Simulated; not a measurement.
**C₄H₇F: a spread of methods and bases**

How do the results and run time of C₄H₇F respond when the settings are drawn wide?

Program: an electronic-structure code, Gaussian basis. Level of theory: the settings change from run to run. These are calculated values, not measurements.

## 1. The geometry

The structure was relaxed beforehand with PBE0-D4 in a triple-zeta def2 set.

SMILES `C/C=C(/C)F`, 12 atoms, charge 0, spin multiplicity 1.

Atoms are counted from 1 here; the program's logs count them from 0.

Bond lengths: C1–C2 1.489 Å, C1–H6 1.094 Å, C1–H7 1.090 Å, C1–H8 1.094 Å, C2–C3 1.324 Å, C2–H9 1.085 Å, C3–C4 1.480 Å, C3–F5 1.352 Å, C4–H10 1.089 Å, C4–H11 1.094 Å, C4–H12 1.094 Å. Angles: C2–C1–H6 111.0°, C2–C1–H7 111.4°, C2–C1–H8 111.0°, H6–C1–H7 108.2°, H6–C1–H8 106.8°, H7–C1–H8 108.2°, C1–C2–C3 125.5°, C1–C2–H9 118.4°, C3–C2–H9 116.1°, C2–C3–C4 128.5°, C2–C3–F5 119.7°, C4–C3–F5 111.8°, C3–C4–H10 110.6°, C3–C4–H11 110.5°, C3–C4–H12 110.5°, H10–C4–H11 108.9°, H10–C4–H12 108.9°, H11–C4–H12 107.4°.

## 2. PBE-QIDH/pcseg-2

Options: charge +1, multiplicity 2, finite nuclei.

in.yaml reads:

```yaml
crystal:
  periodic: [false, false, false]
  atoms:
    - {symbol: C, position_ang: [-1.114534, 1.548417, -0.386878]}
    - {symbol: C, position_ang: [-0.373755, 0.263757, -0.519858]}
    - {symbol: C, position_ang: [0.362608, -0.301208, 0.424556]}
    - {symbol: C, position_ang: [1.123328, -1.569843, 0.364071]}
    - {symbol: F, position_ang: [0.483891, 0.299888, 1.629793]}
    - {symbol: H, position_ang: [-2.186224, 1.402310, -0.552848]}
    - {symbol: H, position_ang: [-0.979967, 1.985254, 0.602193]}
    - {symbol: H, position_ang: [-0.775144, 2.275757, -1.130655]}
    - {symbol: H, position_ang: [-0.430554, -0.268341, -1.463285]}
    - {symbol: H, position_ang: [1.012099, -2.036339, -0.614011]}
    - {symbol: H, position_ang: [0.769751, -2.265850, 1.130102]}
    - {symbol: H, position_ang: [2.185703, -1.389099, 0.550921]}
basis:
  gaussian: {orbitals: pcseg-2, nuclear_model: gaussian}
total_charge: 1
magnetization: {spin_polarized: true, initial_magnetization: 1}
hamiltonian: {xc: {name: PBE-QIDH}}
output: {forces: true}
```

Launch:

```bash
dft run in.yaml --threads 4 --pin off --events-out ev --progress --plain --max-ram 10444MiB
```

Standard output:

```text
Functional definition: PBE-QIDH
  name "PBE-QIDH"
  cite "Brémond, Sancho-García, Pérez-Jiménez & Adamo, J. Chem. Phys. 141, 031101 (2014) doi:10.1063/1.4890314"
  cite "Perdew, Burke & Ernzerhof, Phys. Rev. Lett. 77, 3865 (1996) doi:10.1103/PhysRevLett.77.3865"
  parameter a = 3^(-1/3)
  parameter c = 1/3
  exchange = (1 - a)*pbe_x + a*exact_x
  correlation = (1 - c)*pbe_c + c*(mp2_os + mp2_ss)
1452 factors; integrals over basis functions are off by at most 1.0e-3 eV
mean field evaluation 1: about -6947.9956 eV, gradient 3.8e1 eV
mean field evaluation 2: about -6948.1825 eV, gradient 3.8e1 eV
mean field evaluation 4: about -6954.1750 eV, gradient 4.6e0 eV
mean field evaluation 8: about -6954.2760 eV, gradient 3.7e-1 eV
mean field evaluation 16: about -6954.2791 eV, gradient 1.0e-3 eV
mean field -6954.27908130 eV, -255.5650424582 hartree, gradient 7.5e-6 eV, S^2 0.754588; 0 other end points of the search recorded, 0 dependent functions left out
5 core orbitals not correlated: weight in the atoms' cores, before any rotation towards them, 1.000 or more for the frozen orbitals, at most 0.000 for the correlated occupied ones
reference -6954.27909561 eV, -255.5650429841 hartree; 15, 14 occupied and 228, 229 virtual orbitals, 1452 factors
second order -26.25388635 eV of doubles, -0.00000000 eV of singles
the calculation of the forces begins
Total energy: -6963.03039106 eV, -255.8866471600 hartree
Atom 0 at    -1.114534     1.548417    -0.386878 Å, force     0.573357    -0.435101     0.742437 eV/Å
Atom 1 at    -0.373755     0.263757    -0.519858 Å, force    -3.032940     2.894260    -3.032080 eV/Å
Atom 2 at     0.362608    -0.301208     0.424556 Å, force     3.508134    -1.848078     5.774080 eV/Å
Atom 3 at     1.123328    -1.569843     0.364071 Å, force    -0.454520     0.292840    -0.667885 eV/Å
Atom 4 at     0.483891     0.299888     1.629793 Å, force    -0.571706    -0.878019    -2.723771 eV/Å
Atom 5 at    -2.186224     1.402310    -0.552848 Å, force     0.145625    -0.156715    -0.216763 eV/Å
Atom 6 at    -0.979967     1.985254     0.602193 Å, force    -0.016307    -0.114018    -0.212424 eV/Å
Atom 7 at    -0.775144     2.275757    -1.130655 Å, force    -0.031616    -0.266306    -0.144046 eV/Å
Atom 8 at    -0.430554    -0.268341    -1.463285 Å, force     0.026230     0.042755     0.128957 eV/Å
Atom 9 at     1.012099    -2.036339    -0.614011 Å, force     0.021068     0.091270     0.190026 eV/Å
Atom 10 at     0.769751    -2.265850     1.130102 Å, force     0.008741     0.245909     0.042847 eV/Å
Atom 11 at     2.185703    -1.389099     0.550921 Å, force    -0.176065     0.131202     0.118621 eV/Å
Dipole moment:    -0.113476    -0.183675    -0.554927 e Å
```

Wall time 11 s (4 threads of Intel Xeon 6975P-C, shared host); peak memory 1.2 GiB.

Largest force 7.004 eV/Å, ⟨S²⟩ 0.755.

## 3. LC-wPBE/6-31++G**

Options: a point charge of 1.00 e beside it.

Edit in.yaml of step 2 so:

```diff
@@ -16,6 +16,3 @@
 basis:
-  gaussian: {orbitals: pcseg-2, nuclear_model: gaussian}
-total_charge: 1
-magnetization: {spin_polarized: true, initial_magnetization: 1}
-hamiltonian: {xc: {name: PBE-QIDH}}
-output: {forces: true}
+  gaussian: {orbitals: "6-31++G**", point_charges: [{charge: 1.00, position_ang: [7.094, 0.786, 0.472]}]}
+hamiltonian: {xc: {name: LC-wPBE}}
```

Launched as before.

Standard output:

```text
Functional definition: LC-wPBE
  name "LC-wPBE"
  cite "Vydrov & Scuseria, J. Chem. Phys. 125, 234109 (2006) doi:10.1063/1.2409292"
  cite "Heyd & Scuseria, J. Chem. Phys. 120, 7274 (2004) doi:10.1063/1.1668634"
  cite "Ernzerhof & Perdew, J. Chem. Phys. 109, 3313 (1998) doi:10.1063/1.476928"
  cite "Perdew, Burke & Ernzerhof, Phys. Rev. Lett. 77, 3865 (1996) doi:10.1103/PhysRevLett.77.3865"
  parent pbe
  parameter omega = 0.4/bohr
  exchange = pbe_x_sr(omega) + exact_x_lr(omega)
  correlation = pbe_c
1360 factors; their error is unknown
492 factors; integrals over basis functions are off by at most 2.1e-5 eV
mean field evaluation 1: about -6970.1829 eV, gradient 4.6e1 eV
mean field evaluation 2: about -6973.2791 eV, gradient 2.9e1 eV
mean field evaluation 4: about -6975.1098 eV, gradient 2.1e0 eV
mean field evaluation 8: about -6975.1279 eV, gradient 8.3e-2 eV
mean field evaluation 16: about -6975.0415 eV, gradient 1.2e-4 eV
mean field -6975.04150627 eV, -256.3280475024 hartree, gradient 3.7e-5 eV, S^2 0.000000; 0 other end points of the search recorded, 0 dependent functions left out
reference -6975.04150628 eV, -256.3280475030 hartree; 20, 20 occupied and 117, 117 virtual orbitals, 1360 factors
Total energy: -6975.04150628 eV, -256.3280475030 hartree
```

Wall time 0.75 s (4 threads of Intel Xeon 6975P-C, shared host).

## 4. r2SCAN/aug-pcseg-2

Edit in.yaml of step 3 so:

```diff
@@ -16,3 +16,4 @@
 basis:
-  gaussian: {orbitals: "6-31++G**", point_charges: [{charge: 1.00, position_ang: [7.094, 0.786, 0.472]}]}
-hamiltonian: {xc: {name: LC-wPBE}}
+  gaussian: {orbitals: aug-pcseg-2}
+hamiltonian: {xc: {name: r2SCAN}}
+output: {forces: true}
```

Same command.

Standard output:

```text
Functional definition: r2SCAN
  name "r2SCAN"
  cite "Furness, Kaplan, Ning, Perdew & Sun, J. Phys. Chem. Lett. 11, 8208 (2020) doi:10.1021/acs.jpclett.0c02405"
  cite "Furness, Kaplan, Ning, Perdew & Sun, J. Phys. Chem. Lett. 11, 9248 (2020) doi:10.1021/acs.jpclett.0c03077"
  parent r2scan
  parameter k0 = 0.174
  parameter k1 = 0.065
  parameter a1 = 4.9479
  exchange = r2scan_x(k0 = k0, k1 = k1, a1 = a1)
  correlation = r2scan_c
1438 factors; their error is unknown
mean field evaluation 1: about -6963.4463 eV, gradient 7.8e1 eV
mean field evaluation 2: about -6953.1599 eV, gradient 9.6e1 eV
mean field evaluation 4: about -6977.5673 eV, gradient 9.8e0 eV
mean field evaluation 8: about -6977.7920 eV, gradient 3.2e-1 eV
mean field evaluation 16: about -6977.7238 eV, gradient 5.6e-4 eV
mean field -6977.72379036 eV, -256.4266196248 hartree, gradient 2.1e-5 eV, S^2 0.000000; 0 other end points of the search recorded, 0 dependent functions left out
the calculation of the forces begins
reference -6977.72381284 eV, -256.4266204508 hartree; 20, 20 occupied and 371, 371 virtual orbitals, 1438 factors
Total energy: -6977.72381284 eV, -256.4266204508 hartree
Atom 0 at    -1.114534     1.548417    -0.386878 Å, force    -0.043547     0.084737     0.022253 eV/Å
Atom 1 at    -0.373755     0.263757    -0.519858 Å, force    -0.091448     0.035580    -0.169751 eV/Å
Atom 2 at     0.362608    -0.301208     0.424556 Å, force     0.053263    -0.243993    -0.239609 eV/Å
Atom 3 at     1.123328    -1.569843     0.364071 Å, force     0.043994    -0.069859     0.002795 eV/Å
Atom 4 at     0.483891     0.299888     1.629793 Å, force     0.038532     0.169922     0.351430 eV/Å
Atom 5 at    -2.186224     1.402310    -0.552848 Å, force     0.027767     0.018329    -0.001272 eV/Å
Atom 6 at    -0.979967     1.985254     0.602193 Å, force    -0.007181    -0.012700    -0.037072 eV/Å
Atom 7 at    -0.775144     2.275757    -1.130655 Å, force    -0.023368    -0.013225     0.019827 eV/Å
Atom 8 at    -0.430554    -0.268341    -1.463285 Å, force     0.001149     0.012557     0.021793 eV/Å
Atom 9 at     1.012099    -2.036339    -0.614011 Å, force     0.005427     0.018714     0.041715 eV/Å
Atom 10 at     0.769751    -2.265850     1.130102 Å, force     0.021230     0.014656    -0.015712 eV/Å
Atom 11 at     2.185703    -1.389099     0.550921 Å, force    -0.025819    -0.014718     0.003605 eV/Å
Dipole moment:    -0.001336    -0.156269    -0.239654 e Å
```

It took 4 s on 4 threads of Intel Xeon 6975P-C, shared host; peak memory 0.55 GiB.

Largest force 0.392 eV/Å, dipole 1.37 D.

## 5. LC-wPBE/6-31++G**

Set apart from the defaults: atoms shaken by 0.03 Å, high accuracy, the search for lower states set to light.

in.yaml reads:

```yaml
crystal:
  periodic: [false, false, false]
  atoms:
    - {symbol: C, position_ang: [-1.123446, 1.631473, -0.353221]}
    - {symbol: C, position_ang: [-0.363340, 0.269373, -0.488453]}
    - {symbol: C, position_ang: [0.377697, -0.293617, 0.479568]}
    - {symbol: C, position_ang: [1.057198, -1.604465, 0.366886]}
    - {symbol: F, position_ang: [0.447805, 0.295629, 1.643220]}
    - {symbol: H, position_ang: [-2.157185, 1.387923, -0.537598]}
    - {symbol: H, position_ang: [-0.990930, 2.000876, 0.620626]}
    - {symbol: H, position_ang: [-0.757283, 2.281568, -1.150316]}
    - {symbol: H, position_ang: [-0.430653, -0.254272, -1.428050]}
    - {symbol: H, position_ang: [0.981993, -2.000407, -0.608648]}
    - {symbol: H, position_ang: [0.764609, -2.276426, 1.164444]}
    - {symbol: H, position_ang: [2.168472, -1.403121, 0.533276]}
basis:
  gaussian: {orbitals: "6-31++G**"}
hamiltonian: {xc: {name: LC-wPBE}}
accuracy: high
scf: {lower_state_search: light}
```

The command is unchanged.

Standard output:

```text
Functional definition: LC-wPBE
  name "LC-wPBE"
  cite "Vydrov & Scuseria, J. Chem. Phys. 125, 234109 (2006) doi:10.1063/1.2409292"
  cite "Heyd & Scuseria, J. Chem. Phys. 120, 7274 (2004) doi:10.1063/1.1668634"
  cite "Ernzerhof & Perdew, J. Chem. Phys. 109, 3313 (1998) doi:10.1063/1.476928"
  cite "Perdew, Burke & Ernzerhof, Phys. Rev. Lett. 77, 3865 (1996) doi:10.1103/PhysRevLett.77.3865"
  parent pbe
  parameter omega = 0.4/bohr
  exchange = pbe_x_sr(omega) + exact_x_lr(omega)
  correlation = pbe_c
3040 factors; integrals over basis functions are off by at most 3.4e-9 eV
756 factors; integrals over basis functions are off by at most 2.7e-9 eV
mean field evaluation 1: about -6969.7109 eV, gradient 4.6e1 eV
mean field evaluation 2: about -6972.8189 eV, gradient 2.9e1 eV
mean field evaluation 4: about -6974.6545 eV, gradient 2.1e0 eV
mean field evaluation 8: about -6974.6711 eV, gradient 1.4e-1 eV
mean field evaluation 16: about -6974.6712 eV, gradient 1.9e-5 eV
mean field -6974.67117269 eV, -256.3144379943 hartree, gradient 9.0e-8 eV, S^2 0.000000; 0 other end points of the search recorded, 0 dependent functions left out
reference -6974.67117269 eV, -256.3144379943 hartree; 20, 20 occupied and 117, 117 virtual orbitals, 3040 factors
Total energy: -6974.67117269 eV, -256.3144379943 hartree
```

Wall time 2.5 s (4 threads of Intel Xeon 6975P-C, shared host); peak memory 0.63 GiB.

## 6. revPBE0/pcseg-2

Set apart from the defaults: density fitting with def2-universal-jkfit, D4 dispersion, relativity set to none, high accuracy, the search for lower states set to full.

in.yaml reads:

```yaml
crystal:
  periodic: [false, false, false]
  atoms:
    - {symbol: C, position_ang: [-1.114534, 1.548417, -0.386878]}
    - {symbol: C, position_ang: [-0.373755, 0.263757, -0.519858]}
    - {symbol: C, position_ang: [0.362608, -0.301208, 0.424556]}
    - {symbol: C, position_ang: [1.123328, -1.569843, 0.364071]}
    - {symbol: F, position_ang: [0.483891, 0.299888, 1.629793]}
    - {symbol: H, position_ang: [-2.186224, 1.402310, -0.552848]}
    - {symbol: H, position_ang: [-0.979967, 1.985254, 0.602193]}
    - {symbol: H, position_ang: [-0.775144, 2.275757, -1.130655]}
    - {symbol: H, position_ang: [-0.430554, -0.268341, -1.463285]}
    - {symbol: H, position_ang: [1.012099, -2.036339, -0.614011]}
    - {symbol: H, position_ang: [0.769751, -2.265850, 1.130102]}
    - {symbol: H, position_ang: [2.185703, -1.389099, 0.550921]}
basis:
  gaussian: {orbitals: pcseg-2, fitting: {mean_field: def2-universal-jkfit}}
hamiltonian: {xc: {name: revPBE0}, dispersion: d4, pseudopotentials: {relativity: none}}
accuracy: high
scf: {lower_state_search: full}
```

The command is unchanged.

Standard output:

```text
Functional definition: revPBE0
  name "revPBE0"
  cite "Zhang & Yang, Phys. Rev. Lett. 80, 890 (1998) doi:10.1103/PhysRevLett.80.890"
  cite "Adamo & Barone, J. Chem. Phys. 110, 6158 (1999) doi:10.1063/1.478522"
  cite "Perdew, Burke & Ernzerhof, Phys. Rev. Lett. 77, 3865 (1996) doi:10.1103/PhysRevLett.77.3865"
  parameter a = 0.25
  parameter kappa = 1.245
  parameter beta = 0.06672455060314922
  exchange = (1 - a)*pbe_x(kappa = kappa, mu = beta*pi^2/3) + a*exact_x
  correlation = pbe_c(beta = beta)
503 factors; integrals over basis functions are off by at most 1.0e0 eV
mean field evaluation 1: about -6969.0463 eV, gradient 6.4e1 eV
mean field evaluation 2: about -6969.0453 eV, gradient 6.4e1 eV
mean field evaluation 4: about -6978.0384 eV, gradient 1.2e1 eV
mean field evaluation 8: about -6978.3491 eV, gradient 5.7e-2 eV
mean field evaluation 16: about -6978.3496 eV, gradient 1.4e-5 eV
mean field -6978.34961295 eV, -256.4496181805 hartree, gradient 9.4e-8 eV, S^2 0.000000; 0 other end points of the search recorded, 0 dependent functions left out
reference -6978.34961758 eV, -256.4496183508 hartree; 20, 20 occupied and 228, 228 virtual orbitals, 503 factors
Total energy: -6978.80571996 eV, -256.4663798041 hartree
```

It took 1.8 s on 4 threads of Intel Xeon 6975P-C, shared host; peak memory 0.39 GiB.

## 7. wB97/aug-cc-pVDZ

Options: charge +1, multiplicity 2, atoms shaken by 0.08 Å, density fitting with def2-universal-jkfit, a grid of angular degree 11.

in.yaml reads:

```yaml
crystal:
  periodic: [false, false, false]
  atoms:
    - {symbol: C, position_ang: [-1.170352, 1.483341, -0.448160]}
    - {symbol: C, position_ang: [-0.384229, 0.353853, -0.400703]}
    - {symbol: C, position_ang: [0.391589, -0.341683, 0.361116]}
    - {symbol: C, position_ang: [1.070730, -1.874179, 0.426561]}
    - {symbol: F, position_ang: [0.452672, 0.262145, 1.640667]}
    - {symbol: H, position_ang: [-2.152650, 1.472743, -0.617588]}
    - {symbol: H, position_ang: [-0.951391, 2.057677, 0.668598]}
    - {symbol: H, position_ang: [-0.698260, 2.307592, -1.225702]}
    - {symbol: H, position_ang: [-0.319281, -0.208722, -1.408682]}
    - {symbol: H, position_ang: [1.062911, -2.059057, -0.555321]}
    - {symbol: H, position_ang: [0.872259, -2.344851, 1.122650]}
    - {symbol: H, position_ang: [2.151961, -1.439791, 0.503296]}
basis:
  gaussian: {orbitals: aug-cc-pVDZ, fitting: {mean_field: def2-universal-jkfit}, final_grid: {core_spheres: 5, valence_spheres: 4, degree: 11}}
total_charge: 1
magnetization: {spin_polarized: true, initial_magnetization: 1}
hamiltonian: {xc: {name: wB97}}
output: {forces: true}
```

The command is unchanged.

Standard output:

```text
Functional definition: wB97
  name "wB97"
  cite "Chai & Head-Gordon, J. Chem. Phys. 128, 084106 (2008) doi:10.1063/1.2834918"
  cite "Becke, J. Chem. Phys. 107, 8554 (1997) doi:10.1063/1.475007"
  parameter omega = 0.4/bohr
  parameter cx1 = 1.13116
  parameter cx2 = -2.74915
  parameter cx3 = 12.0900
  parameter cx4 = -5.71642
  parameter css1 = -2.55352
  parameter css2 = 11.8926
  parameter css3 = -26.9452
  parameter css4 = 17.0927
  parameter cos1 = 3.99051
  parameter cos2 = -17.0066
  parameter cos3 = 1.07292
  parameter cos4 = 8.88211
  # The coefficients of nought are those of the uniform gas.
  exchange = spin_sum(e_x_unif_sr(omega)*poly(b97_u_x, 1, cx1, cx2, cx3, cx4)) + exact_x_lr(omega)
  correlation = spin_sum(e_c_pw_same_spin*poly(b97_u_same, 1, css1, css2, css3, css4))
      + integral(e_c_pw_opposite_spin*poly(b97_u_opposite, 1, cos1, cos2, cos3, cos4))
503 factors; integrals over basis functions are off by at most 3.4e-1 eV
503 factors; integrals over basis functions are off by at most 7.7e-4 eV
mean field evaluation 1: about -6957.3593 eV, gradient 4.1e1 eV
mean field evaluation 2: about -6959.9817 eV, gradient 3.8e1 eV
mean field evaluation 4: about -6964.4854 eV, gradient 1.6e0 eV
mean field evaluation 8: about -6964.5710 eV, gradient 1.6e-1 eV
mean field evaluation 16: about -6964.5722 eV, gradient 3.1e-3 eV
mean field -6964.57223868 eV, -255.9433090148 hartree, gradient 2.5e-5 eV, S^2 0.754504; 0 other end points of the search recorded, 0 dependent functions left out
the calculation of the forces begins
reference -6964.57222416 eV, -255.9433084812 hartree; 20, 19 occupied and 158, 159 virtual orbitals, 503 factors
Total energy: -6964.57222416 eV, -255.9433084812 hartree
Atom 0 at    -1.170352     1.483341    -0.448160 Å, force     5.597975     7.463202     4.676035 eV/Å
Atom 1 at    -0.384229     0.353853    -0.400703 Å, force    -1.855670    -1.763328    -9.191209 eV/Å
Atom 2 at     0.391589    -0.341683     0.361116 Å, force     3.730428    -4.538982    10.097415 eV/Å
Atom 3 at     1.070730    -1.874179     0.426561 Å, force     5.354449    16.173027   -10.891031 eV/Å
Atom 4 at     0.452672     0.262145     1.640667 Å, force     0.482095    -1.268881    -2.045705 eV/Å
Atom 5 at    -2.152650     1.472743    -0.617588 Å, force    -4.628420    -0.610469    -1.086524 eV/Å
Atom 6 at    -0.951391     2.057677     0.668598 Å, force    -1.124790    -1.460637    -3.160897 eV/Å
Atom 7 at    -0.698260     2.307592    -1.225702 Å, force    -0.985250    -2.214771     1.414779 eV/Å
Atom 8 at    -0.319281    -0.208722    -1.408682 Å, force    -0.479538     0.757407     0.840019 eV/Å
Atom 9 at     1.062911    -2.059057    -0.555321 Å, force    -0.504572    -2.528025    -4.017570 eV/Å
Atom 10 at     0.872259    -2.344851     1.122650 Å, force    -4.342817    -8.971566    12.956528 eV/Å
Atom 11 at     2.151961    -1.439791     0.503296 Å, force    -1.243890    -1.036977     0.408160 eV/Å
Dipole moment:    -0.093573    -0.044719    -0.654866 e Å
```

It took 1.6 s on 4 threads of Intel Xeon 6975P-C, shared host; peak memory 0.37 GiB.

Largest force 20.220 eV/Å, ⟨S²⟩ 0.755.

## 8. HF/aug-cc-pVDZ

in.yaml reads:

```yaml
crystal:
  periodic: [false, false, false]
  atoms:
    - {symbol: C, position_ang: [-1.114534, 1.548417, -0.386878]}
    - {symbol: C, position_ang: [-0.373755, 0.263757, -0.519858]}
    - {symbol: C, position_ang: [0.362608, -0.301208, 0.424556]}
    - {symbol: C, position_ang: [1.123328, -1.569843, 0.364071]}
    - {symbol: F, position_ang: [0.483891, 0.299888, 1.629793]}
    - {symbol: H, position_ang: [-2.186224, 1.402310, -0.552848]}
    - {symbol: H, position_ang: [-0.979967, 1.985254, 0.602193]}
    - {symbol: H, position_ang: [-0.775144, 2.275757, -1.130655]}
    - {symbol: H, position_ang: [-0.430554, -0.268341, -1.463285]}
    - {symbol: H, position_ang: [1.012099, -2.036339, -0.614011]}
    - {symbol: H, position_ang: [0.769751, -2.265850, 1.130102]}
    - {symbol: H, position_ang: [2.185703, -1.389099, 0.550921]}
basis:
  gaussian: {orbitals: aug-cc-pVDZ}
hamiltonian: {xc: {name: HF}}
output: {forces: true}
```

The command is unchanged.

Standard output:

```text
Functional definition: HF
  name "HF"
  cite "Fock, Z. Phys. 61, 126 (1930) doi:10.1007/BF01340294"
  parent pbe
  exchange = exact_x
  correlation = 0
1750 factors; integrals over basis functions are off by at most 7.2e-4 eV
mean field evaluation 1: about -6934.9571 eV, gradient 3.8e1 eV
mean field evaluation 2: about -6934.9728 eV, gradient 3.8e1 eV
mean field evaluation 4: about -6938.7967 eV, gradient 3.8e0 eV
mean field evaluation 8: about -6938.8530 eV, gradient 2.6e-1 eV
mean field -6938.85352008 eV, -254.9981635390 hartree, gradient 8.3e-5 eV, S^2 0.000000; 0 other end points of the search recorded, 0 dependent functions left out
the calculation of the forces begins
reference -6938.85352008 eV, -254.9981635390 hartree; 20, 20 occupied and 158, 158 virtual orbitals, 1750 factors
Total energy: -6938.85352008 eV, -254.9981635390 hartree
Atom 0 at    -1.114534     1.548417    -0.386878 Å, force    -0.296474     0.499489     0.031722 eV/Å
Atom 1 at    -0.373755     0.263757    -0.519858 Å, force     0.403010    -0.520305     0.197422 eV/Å
Atom 2 at     0.362608    -0.301208     0.424556 Å, force    -0.369886     0.453126    -0.219110 eV/Å
Atom 3 at     1.123328    -1.569843     0.364071 Å, force     0.277633    -0.415124     0.051479 eV/Å
Atom 4 at     0.483891     0.299888     1.629793 Å, force    -0.002305    -0.084445    -0.132920 eV/Å
Atom 5 at    -2.186224     1.402310    -0.552848 Å, force     0.078809    -0.021332     0.018889 eV/Å
Atom 6 at    -0.979967     1.985254     0.602193 Å, force    -0.015336    -0.038560    -0.096151 eV/Å
Atom 7 at    -0.775144     2.275757    -1.130655 Å, force     0.004164    -0.067417     0.049641 eV/Å
Atom 8 at    -0.430554    -0.268341    -1.463285 Å, force     0.003921     0.070607     0.116369 eV/Å
Atom 9 at     1.012099    -2.036339    -0.614011 Å, force     0.000858     0.045241     0.070708 eV/Å
Atom 10 at     0.769751    -2.265850     1.130102 Å, force     0.006108     0.069414    -0.063816 eV/Å
Atom 11 at     2.185703    -1.389099     0.550921 Å, force    -0.090502     0.009306    -0.024233 eV/Å
Dipole moment:    -0.009714    -0.176992    -0.291459 e Å
```

Wall time 1.3 s (4 threads of Intel Xeon 6975P-C, shared host); peak memory 0.5 GiB.

Largest force 0.687 eV/Å, dipole 1.64 D.

(Part 1 of 2 ends here.)
